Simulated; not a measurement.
**B2H2 (triplet): from Hartree-Fock to the top rungs at distance B1–B2 = 1.968 Å, 6-31G**

How much of the correlation energy of B2H2 (triplet) does each wave-function method recover here?

Method: 6-31G, core rule «outside noble gas», up to 2 orbitals frozen; program: unnamed code, Gaussian basis.

The runs, in order: UHF; CCSD(T) on ROHF; CCSD(T) on UHF; BCCD(T) on ROHF; CISD; CCSDT(Q) on ROHF; CCSDT(Q) on UHF; CISDTQ; CASSCF and MRCISD+Q, 4 electrons in 4 orbitals; CASSCF and NEVPT2, 4 electrons in 4 orbitals; CASSCF and MRCISD+Q, 8 electrons in 10 orbitals; CASSCF and NEVPT2, 8 electrons in 10 orbitals; Full CI.

11 further runs of the same task are left out: 10 that didn't finish, 1 set aside as unsound or not needed.

**1. The geometry**

The geometry derives from a PBE0/def2-TZVP stationary point (not a proven minimum). One bond is set to the value named and the two fragments are kept rigid.

4 atoms, charge 0, spin multiplicity 3.

Atoms are counted from 1 here; the program's logs count them from 0.

Bond lengths: B1–H3 1.197 Å, B1–H4 1.197 Å. Angles: H3–B1–H4 122.2°.

As a file:

```xyz
4

B     0.0000    0.0000    0.8508
B     0.0000    0.0000   -1.1172
H     0.0000    1.0479    1.4291
H     0.0000   -1.0479    1.4291
```

In the tables R marks a restricted open-shell determinant and U an unrestricted one; 'valence' is the active space of 8 electrons in 10 orbitals; 'pair' is the active space of 4 electrons in 4 orbitals; energies count from the table's Hartree-Fock row.

**2. UHF**

Contents of in.yaml:

```yaml
crystal:
  periodic: [false, false, false]
  atoms:
    - {symbol: B, position_ang: [0.000000, 0.000000, 0.850759]}
    - {symbol: B, position_ang: [0.000000, 0.000000, -1.117241]}
    - {symbol: H, position_ang: [0.000000, 1.047868, 1.429121]}
    - {symbol: H, position_ang: [0.000000, -1.047868, 1.429121]}
basis:
  gaussian: {orbitals: 6-31G}
magnetization: {spin_polarized: true, initial_magnetization: 2}
hamiltonian: {xc: hf}
output: {orbitals: {seedname: orbitals}}
```

Started as:

```bash
dft run in.yaml --threads 1 --pin off --events-out ev --progress --plain --max-ram 2393MiB
```

The log of the run:

```text
Functional definition: HF
  name "HF"
  cite "Fock, Z. Phys. 61, 126 (1930) doi:10.1007/BF01340294"
  parent pbe
  exchange = exact_x
  correlation = 0
316 factors; integrals over basis functions are off by at most 2.6e-4 eV
mean field evaluation 1: about -1367.7947 eV, gradient 1.0e1 eV
mean field evaluation 2: about -1367.7935 eV, gradient 1.0e1 eV
mean field evaluation 4: about -1369.3647 eV, gradient 2.2e0 eV
mean field evaluation 8: about -1369.8150 eV, gradient 2.1e-1 eV
mean field evaluation 16: about -1369.5215 eV, gradient 7.5e-1 eV
mean field evaluation 32: about -1369.2089 eV, gradient 1.8e-2 eV
mean field -1369.81722935 eV, -50.3398546831 hartree, gradient 3.1e-5 eV, S^2 2.004653; 3 other end points of the search recorded, 0 dependent functions left out
reference -1369.81722935 eV, -50.3398546831 hartree; 7, 5 occupied and 15, 17 virtual orbitals, 316 factors
Total energy: -1369.81722935 eV, -50.3398546831 hartree
```

It took 0.15 s on 1 thread of Arm Neoverse V1, shared host.

From the report: ⟨S²⟩ of the determinant 2.005 (pure triplet: 2.00).

**3. CCSD(T) on ROHF**

Changes to in.yaml since step 2:

```diff
@@ -9,4 +9,3 @@
   gaussian: {orbitals: 6-31G}
-magnetization: {spin_polarized: true, initial_magnetization: 2}
-hamiltonian: {xc: hf}
-output: {orbitals: {seedname: orbitals}}
+magnetization: {spin_polarized: false, initial_magnetization: 2}
+correlation: {method: ccsd_t, electrons: outside_noble_gas}
```

Launched as before.

The log of the run (excerpt; [...] marks lines left out):

```text
Functional definition: HF
  name "HF"
  cite "Fock, Z. Phys. 61, 126 (1930) doi:10.1007/BF01340294"
  parent pbe
[...]
316 factors; integrals over basis functions are off by at most 2.6e-4 eV
[...]
mean field -1369.78941918 eV, -50.3388326781 hartree, gradient 1.3e-6 eV, S^2 2.000000; 7 other end points of the search recorded, 0 dependent functions left out
[...]
determinant -1369.78941918 eV, -50.3388326781 hartree, with singles and doubles -1372.64480182 eV, -50.4437660547 hartree
determinant -1369.19085450 eV, -50.3168358321 hartree, with singles and doubles -1371.73765572 eV, -50.4104290507 hartree
determinant -1366.76965218 eV, -50.2278582880 hartree, with singles and doubles -1370.14053325 eV, -50.3517358824 hartree
2 core orbitals not correlated: weight in the atoms' cores, before any rotation towards them, 1.000 or more for the frozen orbitals, at most 0.000 for the correlated occupied ones
reference -1369.78941918 eV, -50.3388326781 hartree; 5, 3 occupied and 15, 17 virtual orbitals, 316 factors
second order -2.03212752 eV of doubles, -0.01387474 eV of singles
cycle   1  -2.85533331 eV  change    4.9e-5 eV  update   1.4e-3
[...]
cycle   8  -2.85557059 eV  change    4.4e-6 eV  update   4.1e-6
perturbative correction -0.08686903 eV, -0.0031923780 hartree
Total energy: -1372.73185879 eV, -50.4469653396 hartree
```

Run time: 0.6 s. Hardware: 1 thread of Arm Neoverse V1, shared host.

From the report: correlation -2.9424 eV; T1 0.050; largest double amplitude 0.11.

**4. CCSD(T) on UHF**

Changes to in.yaml since step 3:

```diff
@@ -9,3 +9,3 @@
   gaussian: {orbitals: 6-31G}
-magnetization: {spin_polarized: false, initial_magnetization: 2}
+magnetization: {spin_polarized: true, initial_magnetization: 2}
 correlation: {method: ccsd_t, electrons: outside_noble_gas}
```

The command is unchanged.

The log of the run (excerpt; [...] marks lines left out):

```text
Functional definition: HF
  name "HF"
  cite "Fock, Z. Phys. 61, 126 (1930) doi:10.1007/BF01340294"
  parent pbe
[...]
316 factors; integrals over basis functions are off by at most 2.6e-4 eV
[...]
mean field -1369.81722935 eV, -50.3398546831 hartree, gradient 2.6e-6 eV, S^2 2.004653; 7 other end points of the search recorded, 0 dependent functions left out
determinant -1369.81722935 eV, -50.3398546831 hartree, with singles and doubles -1372.64772686 eV, -50.4438735480 hartree
determinant -1369.20886011 eV, -50.3174975258 hartree, with singles and doubles -1371.73923581 eV, -50.4104871177 hartree
determinant -1367.42155074 eV, -50.2518151182 hartree, with singles and doubles -1370.11015724 eV, -50.3506195846 hartree
2 core orbitals not correlated: weight in the atoms' cores, before any rotation towards them, 1.000 or more for the frozen orbitals, at most 0.000 for the correlated occupied ones
reference -1369.81722935 eV, -50.3398546831 hartree; 5, 3 occupied and 15, 17 virtual orbitals, 316 factors
second order -2.02862759 eV of doubles, -0.00000000 eV of singles
cycle   1  -2.83053351 eV  change   -3.6e-5 eV  update   1.3e-3
[...]
cycle   8  -2.83090408 eV  change    2.8e-6 eV  update   4.1e-6
perturbative correction -0.08526529 eV, -0.0031334416 hartree
Total energy: -1372.73339872 eV, -50.4470219309 hartree
```

It took 0.6 s on 1 thread of Arm Neoverse V1, shared host.

From the report: ⟨S²⟩ of the determinant 2.005 (pure triplet: 2.00); correlation -2.9162 eV; T1 0.046; largest double amplitude 0.10.

**5. BCCD(T) on ROHF**

Changes to in.yaml since step 4:

```diff
@@ -9,3 +9,3 @@
   gaussian: {orbitals: 6-31G}
-magnetization: {spin_polarized: true, initial_magnetization: 2}
-correlation: {method: ccsd_t, electrons: outside_noble_gas}
+magnetization: {spin_polarized: false, initial_magnetization: 2}
+correlation: {method: bccd_t, electrons: outside_noble_gas}
```

Same command.

The log of the run (excerpt; [...] marks lines left out):

```text
Functional definition: HF
  name "HF"
  cite "Fock, Z. Phys. 61, 126 (1930) doi:10.1007/BF01340294"
  parent pbe
[...]
316 factors; integrals over basis functions are off by at most 2.6e-4 eV
[...]
mean field -1369.78941918 eV, -50.3388326781 hartree, gradient 1.3e-6 eV, S^2 2.000000; 7 other end points of the search recorded, 0 dependent functions left out
[...]
determinant -1369.78941918 eV, -50.3388326781 hartree, with singles and doubles -1372.64480182 eV, -50.4437660547 hartree
determinant -1369.19085450 eV, -50.3168358321 hartree, with singles and doubles -1371.73765572 eV, -50.4104290507 hartree
determinant -1366.76965218 eV, -50.2278582880 hartree, with singles and doubles -1370.14053325 eV, -50.3517358824 hartree
2 core orbitals not correlated: weight in the atoms' cores, before any rotation towards them, 1.000 or more for the frozen orbitals, at most 0.000 for the correlated occupied ones
reference -1369.78941918 eV, -50.3388326781 hartree; 5, 3 occupied and 15, 17 virtual orbitals, 316 factors
second order -2.03212752 eV of doubles, -0.01387474 eV of singles
cycle   1  -2.86522937 eV  change   -9.8e-3 eV  update   1.8e-2
[...]
cycle  11  -2.85513128 eV  change    3.1e-6 eV  update   3.1e-6
perturbative correction -0.09411885 eV, -0.0034588039 hartree
Total energy: -1372.73866930 eV, -50.4472156212 hartree
```

It took 0.78 s on 1 thread of Arm Neoverse V1, shared host.

From the report: correlation -2.9493 eV; largest double amplitude 0.10.

**6. CISD**

Changes to in.yaml since step 5:

```diff
@@ -10,2 +10,2 @@
 magnetization: {spin_polarized: false, initial_magnetization: 2}
-correlation: {method: bccd_t, electrons: outside_noble_gas}
+correlation: {active_space: {ras: {orbitals: [3, 2, 15], electrons: 8, max_holes: 2, max_particles: 2}, fixed_orbitals: true}}
```

Same command.

The log of the run:

```text
Functional definition: HF
  name "HF"
  cite "Fock, Z. Phys. 61, 126 (1930) doi:10.1007/BF01340294"
  parent pbe
  exchange = exact_x
  correlation = 0
316 factors; integrals over basis functions are off by at most 2.6e-4 eV
mean field evaluation 1: about -1367.9204 eV, gradient 1.1e1 eV
mean field evaluation 2: about -1367.9186 eV, gradient 1.1e1 eV
mean field evaluation 4: about -1369.3297 eV, gradient 2.4e0 eV
mean field evaluation 8: about -1369.7852 eV, gradient 2.7e-1 eV
mean field evaluation 16: about -1368.6788 eV, gradient 5.4e0 eV
mean field evaluation 32: about -1369.7373 eV, gradient 6.2e-1 eV
mean field -1369.78941918 eV, -50.3388326781 hartree, gradient 1.3e-6 eV, S^2 2.000000; 6 other end points of the search recorded, 0 dependent functions left out
reference -1369.78941918 eV, -50.3388326781 hartree; 7, 5 occupied and 15, 17 virtual orbitals, 316 factors
state -1372.50166097 eV, -50.4385057257 hartree
Total energy: -1372.50166097 eV, -50.4385057257 hartree
```

Run time: 0.72 s. Hardware: 1 thread of Arm Neoverse V1, shared host.

From the report: 5,142 determinants.

**7. CCSDT(Q) on ROHF**

Changes to in.yaml since step 6:

```diff
@@ -10,2 +10,2 @@
 magnetization: {spin_polarized: false, initial_magnetization: 2}
-correlation: {active_space: {ras: {orbitals: [3, 2, 15], electrons: 8, max_holes: 2, max_particles: 2}, fixed_orbitals: true}}
+correlation: {method: ccsdt_q, electrons: outside_noble_gas}
```

Launched as before.

The log of the run (excerpt; [...] marks lines left out):

```text
Functional definition: HF
  name "HF"
  cite "Fock, Z. Phys. 61, 126 (1930) doi:10.1007/BF01340294"
  parent pbe
[...]
509 factors; integrals over basis functions are off by at most 9.3e-8 eV
[...]
mean field -1369.78944816 eV, -50.3388337433 hartree, gradient 1.3e-6 eV, S^2 2.000000; 7 other end points of the search recorded, 0 dependent functions left out
[...]
determinant -1369.78944816 eV, -50.3388337433 hartree, with singles and doubles -1372.64484260 eV, -50.4437675535 hartree
determinant -1369.19086109 eV, -50.3168360741 hartree, with singles and doubles -1371.73767032 eV, -50.4104295872 hartree
determinant -1366.76968454 eV, -50.2278594771 hartree, with singles and doubles -1370.14056719 eV, -50.3517371295 hartree
2 core orbitals not correlated: weight in the atoms' cores, before any rotation towards them, 1.000 or more for the frozen orbitals, at most 0.000 for the correlated occupied ones
reference -1369.78944816 eV, -50.3388337433 hartree; 5, 3 occupied and 15, 17 virtual orbitals, 509 factors
second order -2.03215968 eV of doubles, -0.01387556 eV of singles
cycle   1  -2.49781593 eV  change   -4.5e-1 eV  update   7.5e-2
[...]
cycle  17  -2.98261001 eV  change    5.1e-7 eV  update   5.1e-7
perturbative correction -0.00326913 eV, -0.0001201383 hartree
Total energy: -1372.77532730 eV, -50.4485627777 hartree
```

Wall time 3.5 s (1 thread of Arm Neoverse V1, shared host).

From the report: correlation -2.9859 eV; T1 0.055; largest double amplitude 0.13.

**8. CCSDT(Q) on UHF**

Changes to in.yaml since step 7:

```diff
@@ -9,3 +9,3 @@
   gaussian: {orbitals: 6-31G}
-magnetization: {spin_polarized: false, initial_magnetization: 2}
+magnetization: {spin_polarized: true, initial_magnetization: 2}
 correlation: {method: ccsdt_q, electrons: outside_noble_gas}
```

The command is unchanged.

The log of the run (excerpt; [...] marks lines left out):

```text
Functional definition: HF
  name "HF"
  cite "Fock, Z. Phys. 61, 126 (1930) doi:10.1007/BF01340294"
  parent pbe
[...]
509 factors; integrals over basis functions are off by at most 9.3e-8 eV
[...]
mean field -1369.81726039 eV, -50.3398558237 hartree, gradient 2.6e-6 eV, S^2 2.004653; 7 other end points of the search recorded, 0 dependent functions left out
determinant -1369.81726039 eV, -50.3398558237 hartree, with singles and doubles -1372.64776781 eV, -50.4438750530 hartree
determinant -1369.20886785 eV, -50.3174978105 hartree, with singles and doubles -1371.73925049 eV, -50.4104876571 hartree
determinant -1367.42157541 eV, -50.2518160245 hartree, with singles and doubles -1370.11018920 eV, -50.3506207590 hartree
2 core orbitals not correlated: weight in the atoms' cores, before any rotation towards them, 1.000 or more for the frozen orbitals, at most 0.000 for the correlated occupied ones
reference -1369.81726039 eV, -50.3398558237 hartree; 5, 3 occupied and 15, 17 virtual orbitals, 509 factors
second order -2.02865880 eV of doubles, -0.00000000 eV of singles
cycle   1  -2.48377558 eV  change   -4.6e-1 eV  update   7.5e-2
[...]
cycle  17  -2.95509835 eV  change    3.0e-7 eV  update   4.5e-7
perturbative correction -0.00370311 eV, -0.0001360868 hartree
Total energy: -1372.77606184 eV, -50.4485897717 hartree
```

It took 3.1 s on 1 thread of Arm Neoverse V1, shared host.

From the report: ⟨S²⟩ of the determinant 2.005 (pure triplet: 2.00); correlation -2.9588 eV; T1 0.050; largest double amplitude 0.12.

**9. CISDTQ**

Changes to in.yaml since step 8:

```diff
@@ -9,3 +9,3 @@
   gaussian: {orbitals: 6-31G}
-magnetization: {spin_polarized: true, initial_magnetization: 2}
-correlation: {method: ccsdt_q, electrons: outside_noble_gas}
+magnetization: {spin_polarized: false, initial_magnetization: 2}
+correlation: {active_space: {ras: {orbitals: [3, 2, 15], electrons: 8, max_holes: 4, max_particles: 4}, fixed_orbitals: true}}
```

The command is unchanged.

The log of the run:

```text
Functional definition: HF
  name "HF"
  cite "Fock, Z. Phys. 61, 126 (1930) doi:10.1007/BF01340294"
  parent pbe
  exchange = exact_x
  correlation = 0
316 factors; integrals over basis functions are off by at most 2.6e-4 eV
mean field evaluation 1: about -1367.9204 eV, gradient 1.1e1 eV
mean field evaluation 2: about -1367.9186 eV, gradient 1.1e1 eV
mean field evaluation 4: about -1369.3297 eV, gradient 2.4e0 eV
mean field evaluation 8: about -1369.7852 eV, gradient 2.7e-1 eV
mean field evaluation 16: about -1368.6788 eV, gradient 5.4e0 eV
mean field evaluation 32: about -1369.7373 eV, gradient 6.2e-1 eV
mean field -1369.78941918 eV, -50.3388326781 hartree, gradient 1.3e-6 eV, S^2 2.000000; 6 other end points of the search recorded, 0 dependent functions left out
reference -1369.78941918 eV, -50.3388326781 hartree; 7, 5 occupied and 15, 17 virtual orbitals, 316 factors
state -1372.76814208 eV, -50.4482987258 hartree
Total energy: -1372.76814208 eV, -50.4482987258 hartree
```

Wall time 5.5 s (1 thread of Arm Neoverse V1, shared host).

From the report: 486,402 determinants.

**10. CASSCF and MRCISD+Q, 4 electrons in 4 orbitals**

Changes to in.yaml since step 9:

```diff
@@ -10,2 +10,2 @@
 magnetization: {spin_polarized: false, initial_magnetization: 2}
-correlation: {active_space: {ras: {orbitals: [3, 2, 15], electrons: 8, max_holes: 4, max_particles: 4}, fixed_orbitals: true}}
+correlation: {method: fic_mrcisd_q, electrons: outside_noble_gas, active_space: {window: {electrons: 4, orbitals: 4}}}
```

Launched as before.

The log of the run (excerpt; [...] marks lines left out):

```text
Functional definition: HF
  name "HF"
  cite "Fock, Z. Phys. 61, 126 (1930) doi:10.1007/BF01340294"
  parent pbe
[...]
316 factors; integrals over basis functions are off by at most 2.6e-4 eV
[...]
mean field -1369.78941918 eV, -50.3388326781 hartree, gradient 1.3e-6 eV, S^2 2.000000; 6 other end points of the search recorded, 0 dependent functions left out
reference -1369.78941918 eV, -50.3388326781 hartree; 7, 5 occupied and 15, 17 virtual orbitals, 316 factors
state -1370.21486282 eV, -50.3544674436 hartree
contracted CI cycle   1: correlation 0.00000000 eV, 0.0000000000 hartree, residual 1.00e1 eV
contracted CI cycle   2: correlation -2.11771308 eV, -0.0778245201 hartree, residual 2.10e0 eV
contracted CI cycle   3: correlation -2.25009766 eV, -0.0826895637 hartree, residual 8.70e-1 eV
contracted CI cycle   4: correlation -2.27451908 eV, -0.0835870345 hartree, residual 3.59e-1 eV
[...]
contracted CI cycle   6: correlation -2.51021683 eV, -0.0922487671 hartree, residual 6.50e-2 eV
contracted CI cycle   7: correlation -2.51032790 eV, -0.0922528487 hartree, residual 2.43e-2 eV
contracted CI cycle   8: correlation -2.51034064 eV, -0.0922533170 hartree, residual 7.90e-3 eV
contracted CI cycle   9: correlation -2.51034226 eV, -0.0922533763 hartree, residual 2.33e-3 eV
contracted CI cycle  10: correlation -2.51034241 eV, -0.0922533820 hartree, residual 8.43e-4 eV
state -1370.01818673 eV, -50.3472397307 hartree; corrected -1372.73375099 eV, -50.4470348765 hartree
state -1370.01818673 eV, -50.3472397307 hartree; corrected -1372.73375099 eV, -50.4470348765 hartree
the orbitals are reached from a further start. From the first start the search ends at -1370.21485944 eV, -50.3544673193 hartree
WARN: the results are in doubt because another end's mean lies 0.197 eV lower, and its corrected mean 0.059 eV higher
Total energy: -1372.73375099 eV, -50.4470348765 hartree
In doubt: another end's mean lies 0.197 eV lower, and its corrected mean 0.059 eV higher
```

Run time: 1.1 s. Hardware: 1 thread of Arm Neoverse V1, shared host.

From the report: 8 determinants; active occupations 1.98, 1.00, 0.99, 0.03. Mind the lines of doubt at the end of the log.

**11. CASSCF and NEVPT2, 4 electrons in 4 orbitals**

Changes to in.yaml since step 10:

```diff
@@ -10,2 +10,2 @@
 magnetization: {spin_polarized: false, initial_magnetization: 2}
-correlation: {method: fic_mrcisd_q, electrons: outside_noble_gas, active_space: {window: {electrons: 4, orbitals: 4}}}
+correlation: {method: sc_nevpt2, electrons: outside_noble_gas, active_space: {window: {electrons: 4, orbitals: 4}}}
```

Launched as before.

The log of the run (excerpt; [...] marks lines left out):

```text
Functional definition: HF
  name "HF"
  cite "Fock, Z. Phys. 61, 126 (1930) doi:10.1007/BF01340294"
  parent pbe
[...]
316 factors; integrals over basis functions are off by at most 2.6e-4 eV
[...]
mean field -1369.78941918 eV, -50.3388326781 hartree, gradient 1.3e-6 eV, S^2 2.000000; 6 other end points of the search recorded, 0 dependent functions left out
reference -1369.78941918 eV, -50.3388326781 hartree; 7, 5 occupied and 15, 17 virtual orbitals, 316 factors
state -1370.21486282 eV, -50.3544674436 hartree
state -1370.21486282 eV, -50.3544674436 hartree; corrected -1371.89624795 eV, -50.4162572077 hartree
state -1370.01818673 eV, -50.3472397307 hartree
state -1370.01818673 eV, -50.3472397307 hartree; corrected -1371.91488324 eV, -50.4169420419 hartree
state -1370.01818673 eV, -50.3472397307 hartree; corrected -1371.91488324 eV, -50.4169420419 hartree
the orbitals are reached from a further start. From the first start the search ends at -1370.21485944 eV, -50.3544673193 hartree
WARN: the results are in doubt because another end's mean lies 0.197 eV lower, and its corrected mean 0.019 eV higher
Total energy: -1371.91488324 eV, -50.4169420419 hartree
In doubt: another end's mean lies 0.197 eV lower, and its corrected mean 0.019 eV higher
```

Wall time 0.42 s (1 thread of Arm Neoverse V1, shared host).

From the report: 8 determinants; active occupations 1.98, 1.00, 0.99, 0.03. Mind the lines of doubt at the end of the log.

**12. CASSCF and MRCISD+Q, 8 electrons in 10 orbitals**

Changes to in.yaml since step 11:

```diff
@@ -10,2 +10,2 @@
 magnetization: {spin_polarized: false, initial_magnetization: 2}
-correlation: {method: sc_nevpt2, electrons: outside_noble_gas, active_space: {window: {electrons: 4, orbitals: 4}}}
+correlation: {method: fic_mrcisd_q, electrons: outside_noble_gas, active_space: {window: {electrons: 8, orbitals: 10}, shells: [{species: B, l: s, shell: 2}, {species: B, l: p, shell: 2}, {species: H, l: s, shell: 1}]}}
```

Launched as before.

The log of the run (excerpt; [...] marks lines left out):

```text
Functional definition: HF
  name "HF"
  cite "Fock, Z. Phys. 61, 126 (1930) doi:10.1007/BF01340294"
  parent pbe
[...]
509 factors; integrals over basis functions are off by at most 9.3e-8 eV
[...]
mean field -1369.78944816 eV, -50.3388337433 hartree, gradient 1.3e-6 eV, S^2 2.000000; 6 other end points of the search recorded, 0 dependent functions left out
reference -1369.78944816 eV, -50.3388337433 hartree; 7, 5 occupied and 15, 17 virtual orbitals, 509 factors
state -1371.92645568 eV, -50.4173673211 hartree
contracted CI cycle   1: correlation 0.00000000 eV, 0.0000000000 hartree, residual 6.20e0 eV
contracted CI cycle   2: correlation -0.78680382 eV, -0.0289145069 hartree, residual 1.43e0 eV
contracted CI cycle   3: correlation -0.82422145 eV, -0.0302895795 hartree, residual 2.83e-1 eV
contracted CI cycle   4: correlation -0.82578195 eV, -0.0303469270 hartree, residual 6.44e-2 eV
contracted CI cycle   5: correlation -0.82585164 eV, -0.0303494879 hartree, residual 1.41e-2 eV
contracted CI cycle   6: correlation -0.82585494 eV, -0.0303496092 hartree, residual 3.14e-3 eV
contracted CI cycle   7: correlation -0.82585510 eV, -0.0303496150 hartree, residual 6.79e-4 eV
state -1371.92645568 eV, -50.4173673211 hartree; corrected -1372.76821024 eV, -50.4483012308 hartree
Total energy: -1372.76821024 eV, -50.4483012308 hartree
Checks for a lower state left out: starts, orbital_swaps
```

Wall time 6 s (1 thread of Arm Neoverse V1, shared host); peak memory 0.51 GiB.

From the report: 11,000 determinants; active occupations 1.98, 1.97, 1.93, 1.00, 0.98, 0.04, 0.03, 0.03, 0.02, 0.02.

[end of part 1 of 2]
